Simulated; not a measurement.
CaB6:
```xyz
7
Lattice="4.0877 0.0000 0.0000 0.0000 4.0877 0.0000 0.0000 0.0000 4.0877" Properties=species:S:1:pos:R:3 pbc="T T T"
Ca     2.0438     2.0438     2.0438
B      0.0000     0.0000     1.2202
B      0.0000     0.0000     2.8675
B      1.2202     0.0000     0.0000
B      2.8675     0.0000     0.0000
B      0.0000     1.2202     0.0000
B      0.0000     2.8675     0.0000
```

Relaxed with LDA.

**Question.** Which orbitals make up the states near the Fermi level at the LDA level (PAW)?

**Answer.** Within 0.5 eV of the Fermi level: B 2p 90 %, outside the projected shells 9 %. Projections are on Löwdin-orthogonalised atomic valence shells; empty p or d shells of many metals are not among them.

**Question.** Tabulate the density of states.

**Answer.** States/eV per cell of 7 atoms, in 0.25 eV bins, energy from the Fermi level.

```
E (eV)  total  B 2p  B 2s  Ca 4s
------  -----  ----  ----  -----
-7.85    1.79  1.12  0.62   0.01
-7.60    1.60  1.03  0.54   0.01
-7.35    1.54  1.01  0.50   0.01
-7.10    1.45  0.97  0.45   0.01
-6.85    1.45  0.99  0.43   0.01
-6.60    1.58  1.13  0.43   0.00
-6.35    1.46  1.07  0.38   0.00
-6.10    0.96  0.70  0.24   0.01
-5.85    0.76  0.55  0.19   0.01
-5.60    1.07  0.77  0.27   0.02
-5.35    1.06  0.78  0.25   0.01
-5.10    0.94  0.71  0.21   0.01
-4.85    1.41  1.12  0.26   0.01
-4.60    1.79  1.47  0.28   0.02
-4.35    2.42  2.06  0.29   0.02
-4.10    2.62  2.27  0.29   0.01
-3.85    2.75  2.42  0.26   0.01
-3.60    2.65  2.33  0.25   0.01
-3.35    1.81  1.60  0.16   0.00
-3.10    2.25  2.03  0.17   0.01
-2.85    3.23  2.93  0.23   0.01
-2.60    3.76  3.46  0.22   0.01
-2.35    2.42  2.24  0.13   0.01
-2.10    2.88  2.68  0.14   0.01
-1.85    3.67  3.44  0.17   0.01
-1.60    3.63  3.46  0.12   0.01
-1.35    3.09  2.99  0.07   0.01
-1.10    1.49  1.44  0.03   0.00
-0.85    0.76  0.72  0.02   0.00
-0.60    0.72  0.69  0.01   0.00
-0.35    0.69  0.66  0.01   0.00
-0.10    0.27  0.25  0.00   0.00
0.15     0.16  0.12  0.00   0.00
0.40     0.21  0.15  0.00   0.00
0.65     0.28  0.20  0.00   0.00
0.90     0.36  0.25  0.00   0.00
1.15     0.44  0.30  0.00   0.00
1.40     0.53  0.35  0.01   0.00
1.65     0.63  0.41  0.01   0.00
1.90     0.81  0.50  0.02   0.01
2.15     0.89  0.54  0.02   0.01
2.40     0.87  0.51  0.02   0.01
2.65     1.15  0.67  0.04   0.01
2.90     1.46  0.83  0.06   0.01
3.15     2.05  1.17  0.13   0.01
3.40     2.59  1.34  0.16   0.01
3.65     2.02  0.98  0.10   0.01
3.90     2.67  0.87  0.11   0.03
4.15     5.16  0.70  0.29   0.25
4.40     7.13  0.85  0.27   0.39
4.65     6.83  0.91  0.25   0.27
```

Space group Pm-3m. The LDA relaxation kept the symmetry of its start; of distortions, only those at the zone centre were tested. The measured gap is 1.00 eV (temperature not stated; as given in Zhigang Wu, D. J. Singh, R. E. Cohen, Physical Review B (2004), arXiv:cond-mat/0401246), which this level misses.

Potentials: the later of the program's two PAW sets.
